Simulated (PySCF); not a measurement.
# PBE/STO-3G run of AlH3O (AlH2(OH))

What is the vertical singlet–triplet gap of AlH3O (AlH2(OH)) at PBE/STO-3G? 

Program for the calculation: PySCF 2.14.0.

14 further runs of the same task are left out: 2 that didn't finish, 12 set aside as unsound or not needed.

### 1 The molecule

The species is AlH3O (5 atoms), meant as a singlet with charge 0. SMILES: `[H][Al]([H])[OH]`. Geometry: a GFN2-xTB relaxation, a rough one for these elements and not checked as a minimum.

Bond lengths: Al1–O4 1.636 Å, Al1–H2 1.532 Å, Al1–H3 1.531 Å, O4–H5 0.949 Å. Angles: Al1–O4–H5 179.6°, H2–Al1–O4 120.0°, H3–Al1–O4 120.0°, H2–Al1–H3 120.0°.

### 2 A single-point energy at PBE/STO-3G

job.py

```python
from pyscf import gto, dft

mol = gto.M(
    atom='''
Al     0.513571     0.852493    -0.206490
H      3.399580     0.788450    -0.418348
H     -0.908996     3.342944    -0.589236
O     -1.049648    -1.738605     0.428325
H     -1.954506    -3.245283     0.785748
''',
    charge=0,
    basis='sto-3g',
    max_memory=1860,
    verbose=4,
    unit='bohr',
)

mf = dft.RKS(mol, xc='pbe')
mf.conv_tol = 1e-10
mf.grids.level = 5
mf.kernel()
if not mf.converged:
    mf = mf.newton().run(mf.mo_coeff, mf.mo_occ)

energy = mf.e_tot
print('E(%s) = %.9f' % ('PBE', energy))
```

Launch:

```
OMP_NUM_THREADS=1 python job.py
```

Standard output:

```text
PySCF version 2.14.0

[INPUT] num. atoms = 5
[INPUT] num. electrons = 24
[INPUT] charge = 0
[INPUT] spin (= nelec alpha-beta = 2S) = 0
[INPUT] symmetry False subgroup None
[INPUT] Mole.unit = bohr
[INPUT] Symbol           X                Y                Z      unit          X                Y                Z       unit  Magmom
[INPUT]  1 Al     0.271770069389   0.451119868069  -0.109269802283 AA    0.513571000000   0.852493000000  -0.206490000000 Bohr   0.0
[INPUT]  2 H      1.798980262699   0.417229771950  -0.221380227834 AA    3.399580000000   0.788450000000  -0.418348000000 Bohr   0.0
[INPUT]  3 H     -0.481019968017   1.769009782182  -0.311810263054 AA   -0.908996000000   3.342944000000  -0.589236000000 Bohr   0.0
[INPUT]  4 O     -0.555449801088  -0.920030144792   0.226659828867 AA   -1.049648000000  -1.738605000000   0.428325000000 Bohr   0.0
[INPUT]  5 H     -1.034280033806  -1.717329806586   0.415799935126 AA   -1.954506000000  -3.245283000000   0.785748000000 Bohr   0.0

nuclear repulsion = 53.3196515667124
number of shells = 11
number of NR pGTOs = 51
number of NR cGTOs = 17
basis = sto-3g
ecp = {}

******** <class 'pyscf.dft.rks.RKS'> ********
method = RKS
initial guess = minao
damping factor = 0
level_shift factor = 0
DIIS = <class 'pyscf.scf.diis.CDIIS'>
diis_start_cycle = 1
diis_space = 8
diis_damp = 0
SCF conv_tol = 1e-10
SCF conv_tol_grad = None
SCF max_cycles = 50
direct_scf = True
direct_scf_tol = 1e-13
XC library pyscf.dft.libxc version 7.0.0
    S. Lehtola, C. Steigemann, M. J.T. Oliveira, and M. A.L. Marques.,  SoftwareX 7, 1–5 (2018)
XC functionals = pbe
    J. P. Perdew, K. Burke, and M. Ernzerhof.,  Phys. Rev. Lett. 77, 3865 (1996)
    J. P. Perdew, K. Burke, and M. Ernzerhof.,  Phys. Rev. Lett. 78, 1396 (1997)
    J. P. Perdew, K. Burke, and M. Ernzerhof.,  Phys. Rev. Lett. 77, 3865 (1996)
    J. P. Perdew, K. Burke, and M. Ernzerhof.,  Phys. Rev. Lett. 78, 1396 (1997)
radial grids:
    Treutler-Ahlrichs [JCP 102, 346 (1995); DOI:10.1063/1.469408] (M4) radial grids

becke partition: Becke, JCP 88, 2547 (1988); DOI:10.1063/1.454033
pruning grids: <function nwchem_prune>
grids dens level: 5
symmetrized grids: False
atomic radii adjust function: <function treutler_atomic_radii_adjust>
small_rho_cutoff = 0
Set gradient conv threshold to 1e-05
Initial guess from minao.
tot grids = 156648
init E= -315.110383488971
  HOMO = -0.309362351301192  LUMO = 0.0436200890364485  gap/eV = 9.60514
cycle= 1 E= -315.055846084333  delta_E= 0.0545  |g|= 0.649  |ddm|= 2.47
  HOMO = 0.173044274274785  LUMO = 0.252744843083945  gap/eV = 2.16876
cycle= 2 E= -313.949490105114  delta_E= 1.11  |g|= 2.02  |ddm|= 3.05
  HOMO = -0.053574360719328  LUMO = 0.183925755386555  gap/eV = 6.46271
cycle= 3 E= -315.207984992954  delta_E= -1.26  |g|= 0.0783  |ddm|= 2.42
  HOMO = -0.0443608564194161  LUMO = 0.171264004123433  gap/eV = 5.86745
cycle= 4 E= -315.211429455436  delta_E= -0.00344  |g|= 0.0316  |ddm|= 0.246
  HOMO = -0.0508955587850004  LUMO = 0.167776370930443  gap/eV = 5.95037
cycle= 5 E= -315.211834849438  delta_E= -0.000405  |g|= 0.00673  |ddm|= 0.0519
  HOMO = -0.0512256414536005  LUMO = 0.168575205326884  gap/eV = 5.98109
cycle= 6 E= -315.211853313156  delta_E= -1.85e-05  |g|= 0.00142  |ddm|= 0.0101
  HOMO = -0.0515342272336407  LUMO = 0.168576204217128  gap/eV = 5.98951
cycle= 7 E= -315.211854086857  delta_E= -7.74e-07  |g|= 7.84e-05  |ddm|= 0.00209
  HOMO = -0.0515503894543238  LUMO = 0.168588658263254  gap/eV = 5.99029
cycle= 8 E= -315.21185408934  delta_E= -2.48e-09  |g|= 4.11e-06  |ddm|= 0.000139
  HOMO = -0.0515495334455764  LUMO = 0.168589108007299  gap/eV = 5.99028
cycle= 9 E= -315.211854089346  delta_E= -6.48e-12  |g|= 5.77e-07  |ddm|= 6.61e-06
  HOMO = -0.0515493504946415  LUMO = 0.168589131356889  gap/eV = 5.99027
Extra cycle  E= -315.211854089346  delta_E= 2.27e-13  |g|= 7.14e-07  |ddm|= 2.75e-06
converged SCF energy = -315.211854089346
E(PBE) = -315.211854089
```

Run time: 2.3 s. Hardware: 1 thread of Arm Neoverse V1, shared host; peak memory 0.19 GiB.

### 3 The triplet

job.py

```python
from pyscf import gto, dft

mol = gto.M(
    atom='''
Al     0.271770     0.451120    -0.109270
H      1.798980     0.417230    -0.221380
H     -0.481020     1.769010    -0.311810
O     -0.555450    -0.920030     0.226660
H     -1.034280    -1.717330     0.415800
''',
    max_memory=1860,
    spin=2,
    basis='sto-3g',
    verbose=3,
)

myscf = dft.UKS(mol)
myscf.xc = 'pbe'
myscf.conv_tol = 1e-10
myscf.grids.level = 5
myscf.kernel()
if not myscf.converged:
    myscf = myscf.newton().run(myscf.mo_coeff, myscf.mo_occ)

energy = myscf.e_tot
print('Final energy', energy)
```

Launch:

```
OMP_NUM_THREADS=1 python job.py
```

Standard output:

```text
WARN: HOMO 0.0436200815402386 >= LUMO -0.309362366691477

WARN: HOMO 0.201899842279041 >= LUMO -0.00889146596129331

WARN: HOMO 0.172790078642444 >= LUMO -0.0875958594781886

WARN: HOMO 0.180473826517829 >= LUMO -0.0968511037546341

WARN: HOMO 0.17951263678119 >= LUMO -0.100277886866297

WARN: HOMO 0.177307524308337 >= LUMO -0.100869905728262

WARN: HOMO 0.177369687918019 >= LUMO -0.10104305252756

WARN: HOMO 0.177436394096259 >= LUMO -0.101174816089611

WARN: HOMO 0.177445391746648 >= LUMO -0.101182060776051

WARN: HOMO 0.177444099846539 >= LUMO -0.10118109918467

WARN: HOMO 0.177443642769394 >= LUMO -0.101181147947717

WARN: HOMO 0.177443774309487 >= LUMO -0.10118148146765

WARN: HOMO 0.177443776664176 >= LUMO -0.101181892276165

converged SCF energy = -314.960710973259  <S^2> = 2.0007829  2S+1 = 3.0005219
Final energy -314.96071097325944
```

Wall time 4.5 s (1 thread of Arm Neoverse V1, shared host); peak memory 0.19 GiB.

### 4 Outcome

Level: PBE/STO-3G.

```
                                        quantity          value
                           singlet: total energy  -315.21185 Eh
                          singlet: dipole moment         1.54 D
                            singlet: HOMO energy       -1.40 eV
                            singlet: LUMO energy        4.59 eV
                          singlet: HOMO–LUMO gap        5.99 eV
                           triplet: total energy  -314.96071 Eh
                          triplet: dipole moment         2.81 D
                                   triplet: ⟨S²⟩          2.001
vertical energy of the triplet above the singlet       6.834 eV
```

**Reading.** At this shape the triplet lies 6.83 eV (158 kcal/mol) above the singlet. In a minimal basis such a difference can be off by several eV, whatever the method. Mulliken charges (triplet) run from -0.32 on O4 to +0.38 on Al1.
